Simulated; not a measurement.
**AlBH (quartet): correlated methods under varied settings at a displaced geometry (v1)**

Aim: run AlBH (quartet) at one geometry under a spread of methods and options, and see what each costs and gives.

Method: the settings change from run to run; program: unnamed code, Gaussian basis.

20 further runs of the same task are left out: 8 that didn't finish, 12 set aside as unsound or not needed.

## Step 1: What is computed

The geometry is a PBE0/def2-TZVP stationary point (not a proven minimum) with its atoms shifted at random (size 0.040 Å).

3 atoms, charge 0, spin multiplicity 4.

Atoms are counted from 1 here; the program's logs count them from 0.

Bond lengths: B1–Al2 1.948 Å, Al2–H3 1.621 Å. Angles: B1–Al2–H3 176.9°.

## Step 2: CASSCF(3,4)/STO-3G

Input file in.yaml:

```yaml
crystal:
  periodic: [false, false, false]
  atoms:
    - {symbol: B, position_ang: [-0.015433, -0.009008, 1.838640]}
    - {symbol: Al, position_ang: [-0.016266, -0.025151, -0.109513]}
    - {symbol: H, position_ang: [0.031698, 0.034159, -1.729127]}
basis:
  gaussian: {orbitals: STO-3G}
magnetization: {spin_polarized: false, initial_magnetization: 3}
correlation: {active_space: {window: {electrons: 3, orbitals: 4}}}
```

On the command line:

```sh
dft run in.yaml --threads 1 --pin off --events-out ev --progress --plain --max-ram 2393MiB
```

Standard output:

```text
Functional definition: HF
  name "HF"
  cite "Fock, Z. Phys. 61, 126 (1930) doi:10.1007/BF01340294"
  parent pbe
  exchange = exact_x
  correlation = 0
166 factors; integrals over basis functions are off by at most 1.5e-4 eV
mean field evaluation 1: about -7173.3138 eV, gradient 1.3e1 eV
mean field evaluation 2: about -7173.3190 eV, gradient 1.3e1 eV
mean field evaluation 4: about -7175.4261 eV, gradient 4.3e0 eV
mean field evaluation 8: about -7176.0002 eV, gradient 3.5e-1 eV
mean field -7176.00088153 eV, -263.7131683281 hartree, gradient 2.4e-6 eV, S^2 3.750000; 0 other end points of the search recorded, 0 dependent functions left out
reference -7176.00088153 eV, -263.7131683281 hartree; 11, 8 occupied and 4, 7 virtual orbitals, 166 factors
state -7176.00088153 eV, -263.7131683281 hartree
Total energy: -7176.00088153 eV, -263.7131683281 hartree
```

It took 0.21 s on 1 thread of Arm Neoverse N1, shared host.

From the report: 4 determinants; active occupations 1.00, 1.00, 1.00, 0.00. With so small a space the active step adds no correlation: the energy is the mean field's.

## Step 3: MP2 on UHF/aug-cc-pVDZ

Input file in.yaml:

```yaml
crystal:
  periodic: [false, false, false]
  atoms:
    - {symbol: B, position_ang: [-0.015433, -0.009008, 1.838640]}
    - {symbol: Al, position_ang: [-0.016266, -0.025151, -0.109513]}
    - {symbol: H, position_ang: [0.031698, 0.034159, -1.729127]}
basis:
  gaussian: {orbitals: aug-cc-pVDZ}
magnetization: {spin_polarized: true, initial_magnetization: 3}
correlation: {method: mp2, electrons: outside_noble_gas}
scf: {lower_state_search: full}
```

Same command.

Standard output:

```text
Functional definition: HF
  name "HF"
  cite "Fock, Z. Phys. 61, 126 (1930) doi:10.1007/BF01340294"
  parent pbe
  exchange = exact_x
  correlation = 0
586 factors; integrals over basis functions are off by at most 6.9e-4 eV
mean field evaluation 1: about -7264.8667 eV, gradient 7.3e0 eV
mean field evaluation 2: about -7264.8679 eV, gradient 7.3e0 eV
mean field evaluation 4: about -7266.1474 eV, gradient 1.9e0 eV
mean field evaluation 8: about -7266.2953 eV, gradient 2.0e-1 eV
mean field evaluation 16: about -7266.2969 eV, gradient 5.7e-2 eV
mean field evaluation 32: about -7263.1746 eV, gradient 7.3e-1 eV
mean field evaluation 64: about -7263.7255 eV, gradient 4.5e-1 eV
mean field -7266.29711908 eV, -267.0314938533 hartree, gradient 4.5e-6 eV, S^2 3.759032; 6 other end points of the search recorded, 0 dependent functions left out
6 core orbitals not correlated: weight in the atoms' cores, before any rotation towards them, 1.000 or more for the frozen orbitals, at most 0.000 for the correlated occupied ones
reference -7266.29711908 eV, -267.0314938533 hartree; 5, 2 occupied and 48, 51 virtual orbitals, 586 factors
second order -2.62720398 eV of doubles, -0.00000000 eV of singles
Total energy: -7268.92432307 eV, -267.1280418188 hartree
```

Run time: 2.1 s. Hardware: 1 thread of Arm Neoverse N1, shared host.

From the report: ⟨S²⟩ of the determinant 3.759 (pure quartet: 3.75).

## Step 4: HF/6-31G

Input file in.yaml:

```yaml
crystal:
  periodic: [false, false, false]
  atoms:
    - {symbol: B, position_ang: [-0.015433, -0.009008, 1.838640]}
    - {symbol: Al, position_ang: [-0.016266, -0.025151, -0.109513]}
    - {symbol: H, position_ang: [0.031698, 0.034159, -1.729127]}
basis:
  gaussian: {orbitals: 6-31G}
magnetization: {spin_polarized: false, initial_magnetization: 3}
hamiltonian: {xc: hf}
output: {forces: true, orbitals: {seedname: orbitals}}
```

Launched as before.

Standard output:

```text
Functional definition: HF
  name "HF"
  cite "Fock, Z. Phys. 61, 126 (1930) doi:10.1007/BF01340294"
  parent pbe
  exchange = exact_x
  correlation = 0
296 factors; integrals over basis functions are off by at most 1.3e-4 eV
mean field evaluation 1: about -7263.5424 eV, gradient 7.0e0 eV
mean field evaluation 2: about -7263.5758 eV, gradient 7.0e0 eV
mean field evaluation 4: about -7264.9685 eV, gradient 2.1e0 eV
mean field evaluation 8: about -7265.1319 eV, gradient 3.0e-1 eV
mean field evaluation 16: about -7263.9342 eV, gradient 4.7e0 eV
mean field evaluation 32: about -7258.8255 eV, gradient 1.0e1 eV
mean field evaluation 64: about -7264.9506 eV, gradient 1.7e0 eV
mean field -7265.13380186 eV, -266.9887427338 hartree, gradient 3.9e-5 eV, S^2 3.750000; 0 other end points of the search recorded, 0 dependent functions left out
the calculation of the forces begins
reference -7265.13380186 eV, -266.9887427338 hartree; 11, 8 occupied and 13, 16 virtual orbitals, 296 factors
Total energy: -7265.13380186 eV, -266.9887427338 hartree
Atom 0 at    -0.015433    -0.009008     1.838640 Å, force    -0.017805    -0.028333    -0.224741 eV/Å
Atom 1 at    -0.016266    -0.025151    -0.109513 Å, force     0.055872     0.080906    -0.341433 eV/Å
Atom 2 at     0.031698     0.034159    -1.729127 Å, force    -0.038068    -0.052573     0.566174 eV/Å
Dipole moment:    -0.005550    -0.011892    -0.470134 e Å
```

It took 0.45 s on 1 thread of Arm Neoverse N1, shared host.

## Step 5: NEVPT4(SD)(7,7)/STO-3G

Changes to in.yaml since step 4:

```diff
@@ -7,5 +7,4 @@
 basis:
-  gaussian: {orbitals: 6-31G}
+  gaussian: {orbitals: STO-3G}
 magnetization: {spin_polarized: false, initial_magnetization: 3}
-hamiltonian: {xc: hf}
-output: {forces: true, orbitals: {seedname: orbitals}}
+correlation: {method: fic_nevpt4_sd, electrons: outside_noble_gas, active_space: {window: {electrons: 7, orbitals: 7}}}
```

The command is unchanged.

Standard output:

```text
Functional definition: HF
  name "HF"
  cite "Fock, Z. Phys. 61, 126 (1930) doi:10.1007/BF01340294"
  parent pbe
  exchange = exact_x
  correlation = 0
166 factors; integrals over basis functions are off by at most 1.5e-4 eV
mean field evaluation 1: about -7173.3138 eV, gradient 1.3e1 eV
mean field evaluation 2: about -7173.3190 eV, gradient 1.3e1 eV
mean field evaluation 4: about -7175.4261 eV, gradient 4.3e0 eV
mean field evaluation 8: about -7176.0002 eV, gradient 3.5e-1 eV
mean field evaluation 16: about -7176.0009 eV, gradient 2.4e-6 eV
mean field -7176.00088153 eV, -263.7131683281 hartree, gradient 2.4e-6 eV, S^2 3.750000; 0 other end points of the search recorded, 0 dependent functions left out
reference -7176.00088153 eV, -263.7131683281 hartree; 11, 8 occupied and 4, 7 virtual orbitals, 166 factors
state -7176.96801333 eV, -263.7487097662 hartree
state -7176.96801333 eV, -263.7487097662 hartree; corrected -7177.94977500 eV, -263.7847888423 hartree
Total energy: -7177.94977500 eV, -263.7847888423 hartree
```

It took 3 s on 1 thread of Arm Neoverse N1, shared host.

From the report: 261 determinants; active occupations 1.98, 1.96, 1.00, 1.00, 0.99, 0.05, 0.03.

## Step 6: NEVPT2(5,8)/6-31G

Input file in.yaml:

```yaml
crystal:
  periodic: [false, false, false]
  atoms:
    - {symbol: B, position_ang: [-0.015433, -0.009008, 1.838640]}
    - {symbol: Al, position_ang: [-0.016266, -0.025151, -0.109513]}
    - {symbol: H, position_ang: [0.031698, 0.034159, -1.729127]}
basis:
  gaussian: {orbitals: 6-31G, point_charges: [{charge: -1.00, position_ang: [3.940, 0.913, 0.198]}]}
magnetization: {spin_polarized: false, initial_magnetization: 3}
correlation: {method: sc_nevpt2, electrons: valence, active_space: {window: {electrons: 5, orbitals: 8}, states: [{multiplicity: 4, weights: [0.5, 0.5]}], root: 0}}
accuracy: high
output: {forces: true}
```

Launched as before.

Standard output:

```text
Functional definition: HF
  name "HF"
  cite "Fock, Z. Phys. 61, 126 (1930) doi:10.1007/BF01340294"
  parent pbe
  exchange = exact_x
  correlation = 0
519 factors; integrals over basis functions are off by at most 2.9e-9 eV
mean field evaluation 1: about -7263.8639 eV, gradient 7.1e0 eV
mean field evaluation 2: about -7263.8690 eV, gradient 7.1e0 eV
mean field evaluation 4: about -7265.2537 eV, gradient 1.8e0 eV
mean field evaluation 8: about -7265.3855 eV, gradient 3.5e-1 eV
mean field evaluation 16: about -7265.3882 eV, gradient 2.6e-8 eV
mean field -7265.38822452 eV, -266.9980925943 hartree, gradient 2.6e-8 eV, S^2 3.750000; 2 other end points of the search recorded, 0 dependent functions left out
reference -7265.38822452 eV, -266.9980925943 hartree; 11, 8 occupied and 13, 16 virtual orbitals, 519 factors
state -7266.56545398 eV, -267.0413549789 hartree
state -7263.76014817 eV, -266.9382618918 hartree
state -7266.56545398 eV, -267.0413549789 hartree; corrected -7267.26649796 eV, -267.0671178700 hartree
state -7263.76014817 eV, -266.9382618918 hartree; corrected -7264.42710842 eV, -266.9627722288 hartree
the calculation of the forces begins
Total energy: -7267.26649796 eV, -267.0671178700 hartree
Atom 0 at    -0.015433    -0.009008     1.838640 Å, force    -0.197831    -0.059926     0.763260 eV/Å
Atom 1 at    -0.016266    -0.025151    -0.109513 Å, force     0.484130     0.162792    -1.022644 eV/Å
Atom 2 at     0.031698     0.034159    -1.729127 Å, force    -0.093807    -0.055695     0.337613 eV/Å
Dipole moment:     0.241290     0.049296    -0.317787 e Å
```

It took 8 s on 1 thread of Arm Neoverse N1, shared host.

From the report: 560 determinants; active occupations (of the averaged states) 1.95, 0.99, 0.99, 0.51, 0.50, 0.03, 0.02, 0.00.

## Step 7: CASSCF(9,8)/6-31G

Input file in.yaml:

```yaml
crystal:
  periodic: [false, false, false]
  atoms:
    - {symbol: B, position_ang: [-0.015433, -0.009008, 1.838640]}
    - {symbol: Al, position_ang: [-0.016266, -0.025151, -0.109513]}
    - {symbol: H, position_ang: [0.031698, 0.034159, -1.729127]}
basis:
  gaussian: {orbitals: 6-31G}
magnetization: {spin_polarized: false, initial_magnetization: 3}
correlation: {active_space: {window: {electrons: 9, orbitals: 8}, states: [{multiplicity: 4, weights: [1, 1, 1]}, {multiplicity: 6, weights: [1]}], root: 0}}
output: {forces: true}
```

Launched as before.

Standard output:

```text
Functional definition: HF
  name "HF"
  cite "Fock, Z. Phys. 61, 126 (1930) doi:10.1007/BF01340294"
  parent pbe
  exchange = exact_x
  correlation = 0
498 factors; integrals over basis functions are off by at most 8.9e-8 eV
mean field evaluation 1: about -7263.5762 eV, gradient 7.0e0 eV
mean field evaluation 2: about -7263.5813 eV, gradient 7.0e0 eV
mean field evaluation 4: about -7264.9722 eV, gradient 2.1e0 eV
mean field evaluation 8: about -7265.1319 eV, gradient 3.1e-1 eV
mean field evaluation 16: about -7263.9357 eV, gradient 4.8e0 eV
mean field -7265.13389510 eV, -266.9887461605 hartree, gradient 2.2e-6 eV, S^2 3.750000; 2 other end points of the search recorded, 0 dependent functions left out
reference -7265.13389510 eV, -266.9887461605 hartree; 11, 8 occupied and 13, 16 virtual orbitals, 498 factors
state -7265.65254888 eV, -267.0078063351 hartree
state -7262.89372105 eV, -266.9064212824 hartree
state -7262.89179851 eV, -266.9063506303 hartree
state -7259.33589204 eV, -266.7756734777 hartree
the calculation of the forces begins
Total energy: -7265.65254888 eV, -267.0078063351 hartree
Atom 0 at    -0.015433    -0.009008     1.838640 Å, force     0.102110     0.157066     0.579763 eV/Å
Atom 1 at    -0.016266    -0.025151    -0.109513 Å, force    -0.210875    -0.323198    -1.044398 eV/Å
Atom 2 at     0.031698     0.034159    -1.729127 Å, force     0.108765     0.166133     0.464635 eV/Å
Dipole moment:     0.048313     0.070255    -0.256505 e Å
```

It took 17 s on 1 thread of Arm Neoverse N1, shared host.

From the report: 1,568 determinants; active occupations (of the averaged states) 2.00, 1.99, 1.73, 1.00, 0.79, 0.70, 0.58, 0.20.

## Step 8: All runs side by side

Where basis and cores are those of an earlier FCI/6-31G run (-7267.4420 eV), and the state is the same kind, the miss against it is given.

| level | correlated | functions | energy (eV) | from FCI (meV) | time |
| --- | --- | --- | --- | --- | --- |
| CASSCF(3,4)/STO-3G |  | 15 | -7176.0009 |  | 0.21 s |
| MP2 on UHF/aug-cc-pVDZ | outside noble gas | 59 | -7268.9243 |  | 2.1 s |
| HF/6-31G |  | 24 | -7265.1338 | 2308.2 | 0.45 s |
| NEVPT4(SD)(7,7)/STO-3G | outside noble gas | 15 | -7177.9498 |  | 3 s |
| NEVPT2(5,8)/6-31G (lowest root of an average, beside a point charge) | valence | 24 | -7267.2665 |  | 8 s |
| CASSCF(9,8)/6-31G (lowest root of an average) |  | 24 | -7265.6525 |  | 17 s |

## Step 9: Results

```
quantity                                                value
    runs                                                    6
quickest                           CASSCF(3,4)/STO-3G, 0.21 s
 slowest  CASSCF(9,8)/6-31G (lowest root of an average), 17 s
```

What this shows: Total energies in different bases, with other cores or another treatment of relativity can't be set against each other. CASSCF(9,8)/6-31G (lowest root of an average) took 79 times as long as CASSCF(3,4)/STO-3G; the jobs differ in more than the method. Hartree-Fock, CASSCF and CASCI lack dynamic correlation by design.
